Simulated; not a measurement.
# CH₂+ (doublet): correlated methods under varied settings at scale of all distances = 1.287, part 2 of 2

Gaussian basis; the settings change from run to run. The steps go on from the part before.

## 7. MRCISD+Q(3,7)/6-31++G**

The input, in.yaml:

```yaml
crystal:
  periodic: [false, false, false]
  atoms:
    - {symbol: C, position_ang: [0.000000, 0.000000, 0.000000]}
    - {symbol: H, position_ang: [0.000000, 0.000000, -1.407382]}
    - {symbol: H, position_ang: [0.000000, 0.000000, 1.407382]}
basis:
  gaussian: {orbitals: "6-31++G**"}
total_charge: 1
magnetization: {spin_polarized: false, initial_magnetization: 1}
correlation: {method: fic_mrcisd_q, electrons: outside_noble_gas, active_space: {window: {electrons: 3, orbitals: 7}}}
```

Run with:

```
$ dft run in.yaml --threads 1 --pin off --events-out ev --progress --plain --max-ram 2393MiB
```

Output:

```text
Functional definition: HF
  name "HF"
  cite "Fock, Z. Phys. 61, 126 (1930) doi:10.1007/BF01340294"
  parent pbe
  exchange = exact_x
  correlation = 0
285 factors; integrals over basis functions are off by at most 1.3e-3 eV
mean field evaluation 1: about -1046.5636 eV, gradient 1.1e1 eV
mean field evaluation 2: about -1046.5636 eV, gradient 1.1e1 eV
mean field evaluation 4: about -1046.9813 eV, gradient 7.9e-1 eV
mean field evaluation 8: about -1046.9838 eV, gradient 1.3e-4 eV
mean field evaluation 16: about -1046.9838 eV, gradient 7.4e-4 eV
mean field -1046.98380204 eV, -38.4759450540 hartree, gradient 1.5e-6 eV, S^2 0.750000; 2 other end points of the search recorded, 0 dependent functions left out
reference -1046.98380204 eV, -38.4759450540 hartree; 4, 3 occupied and 27, 28 virtual orbitals, 285 factors
state -1048.22523092 eV, -38.5215667237 hartree
contracted CI cycle   1: correlation 0.00000000 eV, 0.0000000000 hartree, residual 1.12e1 eV
contracted CI cycle   2: correlation -1.62907017 eV, -0.0598672245 hartree, residual 3.28e0 eV
contracted CI cycle   3: correlation -1.82010718 eV, -0.0668877051 hartree, residual 1.55e0 eV
contracted CI cycle   4: correlation -1.86190362 eV, -0.0684236961 hartree, residual 6.32e-1 eV
contracted CI cycle   5: correlation -1.86787352 eV, -0.0686430858 hartree, residual 2.07e-1 eV
contracted CI cycle   6: correlation -1.86850228 eV, -0.0686661921 hartree, residual 7.43e-2 eV
contracted CI cycle   7: correlation -1.86859699 eV, -0.0686696727 hartree, residual 3.14e-2 eV
contracted CI cycle   8: correlation -1.86861416 eV, -0.0686703038 hartree, residual 1.37e-2 eV
contracted CI cycle   9: correlation -1.86861717 eV, -0.0686704144 hartree, residual 5.46e-3 eV
contracted CI cycle  10: correlation -1.86861760 eV, -0.0686704304 hartree, residual 1.90e-3 eV
contracted CI cycle  11: correlation -1.86861766 eV, -0.0686704323 hartree, residual 6.83e-4 eV
state -1048.22523092 eV, -38.5215667237 hartree; corrected -1050.17043338 eV, -38.5930515958 hartree
Total energy: -1050.17043338 eV, -38.5930515958 hartree
```

Run time: 3.1 s. Hardware: 1 thread of Arm Neoverse N1, shared host.

From the report: 72 determinants; active occupations 1.94, 1.00, 0.04, 0.01, 0.00, 0.00, 0.00.

## 8. BCCD(T) on UHF/def2-mTZVP

The input, in.yaml:

```yaml
crystal:
  periodic: [false, false, false]
  atoms:
    - {symbol: C, position_ang: [0.000000, 0.000000, 0.000000]}
    - {symbol: H, position_ang: [0.000000, 0.000000, -1.407382]}
    - {symbol: H, position_ang: [0.000000, 0.000000, 1.407382]}
basis:
  gaussian: {orbitals: def2-mTZVP}
total_charge: 1
magnetization: {spin_polarized: true, initial_magnetization: 1}
correlation: {method: bccd_t, electrons: outside_noble_gas}
output: {forces: true}
```

Same command.

Output:

```text
Functional definition: HF
  name "HF"
  cite "Fock, Z. Phys. 61, 126 (1930) doi:10.1007/BF01340294"
  parent pbe
  exchange = exact_x
  correlation = 0
247 factors; integrals over basis functions are off by at most 9.6e-4 eV
mean field evaluation 1: about -1046.7118 eV, gradient 8.3e0 eV
mean field evaluation 2: about -1046.7117 eV, gradient 8.3e0 eV
mean field evaluation 4: about -1047.2390 eV, gradient 1.1e0 eV
mean field evaluation 8: about -1047.2686 eV, gradient 1.3e-3 eV
mean field evaluation 16: about -1047.2685 eV, gradient 1.9e-1 eV
mean field evaluation 32: about -1047.0968 eV, gradient 4.0e0 eV
mean field -1047.26863654 eV, -38.4864125287 hartree, gradient 9.1e-6 eV, S^2 0.781689; 2 other end points of the search recorded, 0 dependent functions left out
1 core orbitals not correlated: weight in the atoms' cores, before any rotation towards them, 1.000 or more for the frozen orbitals, at most 0.000 for the correlated occupied ones
reference -1047.26863654 eV, -38.4864125287 hartree; 3, 2 occupied and 21, 22 virtual orbitals, 247 factors
second order -2.17268047 eV of doubles, -0.00000000 eV of singles
cycle   1  -2.60816075 eV  change   -4.4e-1 eV  update   5.3e-2
cycle   2  -2.82512367 eV  change   -2.2e-1 eV  update   2.6e-2
cycle   3  -2.84851431 eV  change   -2.3e-2 eV  update   9.6e-3
cycle   4  -2.85222082 eV  change   -3.7e-3 eV  update   3.9e-3
cycle   5  -2.85303396 eV  change   -8.1e-4 eV  update   1.2e-3
cycle   6  -2.85302921 eV  change    4.7e-6 eV  update   4.0e-4
cycle   7  -2.85325530 eV  change   -2.3e-4 eV  update   1.5e-4
cycle   8  -2.85327857 eV  change   -2.3e-5 eV  update   4.1e-5
cycle   9  -2.85326487 eV  change    1.4e-5 eV  update   1.0e-5
cycle  10  -2.85327713 eV  change   -1.2e-5 eV  update   3.2e-6
cycle  11  -2.85327774 eV  change   -6.1e-7 eV  update   8.7e-7
perturbative correction -0.06218808 eV, -0.0022853700 hartree
the calculation of the forces begins
Total energy: -1050.18410237 eV, -38.5935539217 hartree
Atom 0 at     0.000000     0.000000     0.000000 Å, force    -0.000000    -0.000000     0.000000 eV/Å
Atom 1 at     0.000000     0.000000    -1.407382 Å, force     0.000000    -0.000000     4.300382 eV/Å
Atom 2 at     0.000000     0.000000     1.407382 Å, force    -0.000000     0.000000    -4.300382 eV/Å
Dipole moment:     0.000000    -0.000000    -0.000000 e Å
```

Wall time 1.1 s (1 thread of Arm Neoverse N1, shared host).

From the report: ⟨S²⟩ of the determinant 0.782 (pure doublet: 0.75); correlation -2.9155 eV; largest double amplitude 0.09.

## 9. CCSDT(Q)/B on UHF/def2-SVP

Changes to in.yaml since step 8:

```diff
@@ -7,6 +7,5 @@
 basis:
-  gaussian: {orbitals: def2-mTZVP}
+  gaussian: {orbitals: def2-SVP}
 total_charge: 1
 magnetization: {spin_polarized: true, initial_magnetization: 1}
-correlation: {method: bccd_t, electrons: outside_noble_gas}
-output: {forces: true}
+correlation: {method: ccsdt_q_b, electrons: valence}
```

The command is unchanged.

Output:

```text
Functional definition: HF
  name "HF"
  cite "Fock, Z. Phys. 61, 126 (1930) doi:10.1007/BF01340294"
  parent pbe
  exchange = exact_x
  correlation = 0
405 factors; integrals over basis functions are off by at most 1.7e-7 eV
mean field evaluation 1: about -1045.8221 eV, gradient 7.2e0 eV
mean field evaluation 2: about -1045.8224 eV, gradient 7.2e0 eV
mean field evaluation 4: about -1046.2675 eV, gradient 9.7e-1 eV
mean field evaluation 8: about -1046.2923 eV, gradient 1.1e-3 eV
mean field evaluation 16: about -1046.2907 eV, gradient 1.8e-1 eV
mean field evaluation 32: about -1046.2915 eV, gradient 2.7e-1 eV
mean field -1046.29228806 eV, -38.4505323839 hartree, gradient 2.7e-6 eV, S^2 0.780354; 2 other end points of the search recorded, 0 dependent functions left out
1 core orbitals not correlated: weight in the atoms' cores, before any rotation towards them, 1.000 or more for the frozen orbitals, at most 0.000 for the correlated occupied ones
reference -1046.29228806 eV, -38.4505323839 hartree; 3, 2 occupied and 20, 21 virtual orbitals, 405 factors
second order -2.23054238 eV of doubles, -0.00000000 eV of singles
cycle   1  -2.66729382 eV  change   -4.4e-1 eV  update   5.4e-2
cycle   2  -2.95683150 eV  change   -2.9e-1 eV  update   2.7e-2
cycle   3  -2.97483763 eV  change   -1.8e-2 eV  update   9.8e-3
cycle   4  -2.98429130 eV  change   -9.5e-3 eV  update   4.5e-3
cycle   5  -2.98761723 eV  change   -3.3e-3 eV  update   1.8e-3
cycle   6  -2.98714701 eV  change    4.7e-4 eV  update   6.5e-4
cycle   7  -2.98782303 eV  change   -6.8e-4 eV  update   2.9e-4
cycle   8  -2.98781738 eV  change    5.6e-6 eV  update   9.7e-5
cycle   9  -2.98772949 eV  change    8.8e-5 eV  update   3.5e-5
cycle  10  -2.98776009 eV  change   -3.1e-5 eV  update   1.2e-5
cycle  11  -2.98775894 eV  change    1.2e-6 eV  update   3.7e-6
cycle  12  -2.98775643 eV  change    2.5e-6 eV  update   1.1e-6
cycle  13  -2.98775464 eV  change    1.8e-6 eV  update   3.9e-7
cycle  14  -2.98775443 eV  change    2.1e-7 eV  update   1.5e-7
perturbative correction -0.00197904 eV, -0.0000727284 hartree
Total energy: -1049.28202153 eV, -38.5604030622 hartree
```

Wall time 3.1 s (1 thread of Arm Neoverse N1, shared host).

From the report: ⟨S²⟩ of the determinant 0.780 (pure doublet: 0.75); correlation -2.9897 eV; T1 0.018; largest double amplitude 0.09.

## 10. CCSDT/cc-pVDZ

The input, in.yaml:

```yaml
crystal:
  periodic: [false, false, false]
  atoms:
    - {symbol: C, position_ang: [0.000000, 0.000000, 0.000000]}
    - {symbol: H, position_ang: [0.000000, 0.000000, -1.407382]}
    - {symbol: H, position_ang: [0.000000, 0.000000, 1.407382]}
basis:
  gaussian: {orbitals: cc-pVDZ}
total_charge: 1
magnetization: {spin_polarized: false, initial_magnetization: 1}
hamiltonian: {xc: {name: PBE}, pseudopotentials: {relativity: scalar}}
correlation: {method: ccsdt, electrons: outside_noble_gas}
scf: {omitted_lower_state_checks: [cluster_reference]}
output: {forces: true}
```

Same command.

Output:

```text
Functional definition: PBE
  name "PBE"
  cite "Perdew, Burke & Ernzerhof, Phys. Rev. Lett. 77, 3865 (1996) doi:10.1103/PhysRevLett.77.3865"
  parent pbe
  parameter kappa = 0.804
  parameter beta = 0.06672455060314922
  exchange = pbe_x(kappa = kappa, mu = beta*pi^2/3)
  correlation = pbe_c(beta = beta)
these checks for a lower state are left out or cut short: cluster_reference
406 factors; integrals over basis functions are off by at most 7.2e-8 eV
mean field evaluation 1: about -1049.3147 eV, gradient 2.7e1 eV
mean field evaluation 2: about -1049.3119 eV, gradient 2.7e1 eV
mean field evaluation 4: about -1051.8669 eV, gradient 1.8e0 eV
mean field evaluation 8: about -1051.8518 eV, gradient 2.6e0 eV
mean field evaluation 16: about -1051.8803 eV, gradient 5.7e-7 eV
mean field -1051.88028380 eV, -38.6558874396 hartree, gradient 5.7e-7 eV, S^2 0.750000; 2 other end points of the search recorded, 0 dependent functions left out
1 core orbitals not correlated: weight in the atoms' cores, before any rotation towards them, 1.000 or more for the frozen orbitals, at most 0.000 for the correlated occupied ones
reference -1047.34566502 eV, -38.4892432731 hartree; 3, 2 occupied and 20, 21 virtual orbitals, 406 factors
second order -2.43413502 eV of doubles, -0.18501849 eV of singles
cycle   1  -3.07585876 eV  change   -4.6e-1 eV  update   5.3e-2
cycle   2  -3.33797484 eV  change   -2.6e-1 eV  update   2.4e-2
cycle   3  -3.35062456 eV  change   -1.3e-2 eV  update   7.9e-3
cycle   4  -3.35787611 eV  change   -7.3e-3 eV  update   4.3e-3
cycle   5  -3.36055166 eV  change   -2.7e-3 eV  update   1.8e-3
cycle   6  -3.36052773 eV  change    2.4e-5 eV  update   5.9e-4
cycle   7  -3.36095535 eV  change   -4.3e-4 eV  update   2.4e-4
cycle   8  -3.36096207 eV  change   -6.7e-6 eV  update   7.9e-5
cycle   9  -3.36090597 eV  change    5.6e-5 eV  update   3.0e-5
cycle  10  -3.36090932 eV  change   -3.3e-6 eV  update   1.1e-5
cycle  11  -3.36091298 eV  change   -3.7e-6 eV  update   3.8e-6
cycle  12  -3.36091175 eV  change    1.2e-6 eV  update   9.3e-7
cycle  13  -3.36091101 eV  change    7.4e-7 eV  update   3.3e-7
cycle  14  -3.36091057 eV  change    4.4e-7 eV  update   1.2e-7
the calculation of the forces begins
mean field evaluation 32: about -1047.3457 eV, gradient 9.3e0 eV
Total energy: -1050.70657559 eV, -38.6127544584 hartree
Relativity: scalar
Atom 0 at     0.000000     0.000000     0.000000 Å, force     0.000000     0.000000     0.000000 eV/Å
Atom 1 at     0.000000     0.000000    -1.407382 Å, force     0.000000    -0.000000     4.359558 eV/Å
Atom 2 at     0.000000     0.000000     1.407382 Å, force    -0.000000    -0.000000    -4.359558 eV/Å
Dipole moment:    -0.000000     0.000000     0.000000 e Å
Checks for a lower state left out: cluster_reference
```

It took 5.5 s on 1 thread of Arm Neoverse N1, shared host.

From the report: correlation -3.3609 eV; T1 0.025; largest double amplitude 0.10. The orbitals are Kohn-Sham ones, so correlation energy and T1 don't compare with those on Hartree-Fock orbitals.

## 11. All runs side by side

```csv
level,correlated,functions,energy (eV),time
"CCSD(T)/def2-SVPD (on B3LYP orbitals, relativity set)",outside noble gas,36,-1049.7809,1.1 s
CCSD(T) on ROHF/STO-3G,valence,7,-1036.7398,0.24 s
MP2 on UHF/def2-TZVP (beside a point charge),valence,43,-1051.6199,0.99 s
CCSDT/6-31G (on PBE0 orbitals),outside noble gas,13,-1048.8574,1 s
CISD/6-31G*,outside noble gas,19,-1049.6864,0.3 s
"MRCISD+Q(3,7)/6-31++G**",outside noble gas,31,-1050.1704,3.1 s
BCCD(T) on UHF/def2-mTZVP,outside noble gas,25,-1050.1841,1.1 s
CCSDT(Q)/B on UHF/def2-SVP,valence,24,-1049.2820,3.1 s
"CCSDT/cc-pVDZ (on PBE orbitals, relativity set)",outside noble gas,24,-1050.7066,5.5 s
```

## 12. What came out

The summary covers parts 1 to 2.

| quantity | value |
| --- | --- |
| runs | 9 |
| quickest | CCSD(T) on ROHF/STO-3G, 0.24 s |
| slowest | CCSDT/cc-pVDZ (on PBE orbitals, relativity set), 5.5 s |

Total energies in different bases, with other cores or another treatment of relativity can't be set against each other. CCSDT/cc-pVDZ (on PBE orbitals, relativity set) took 23 times as long as CCSD(T) on ROHF/STO-3G; the jobs differ in more than the method.
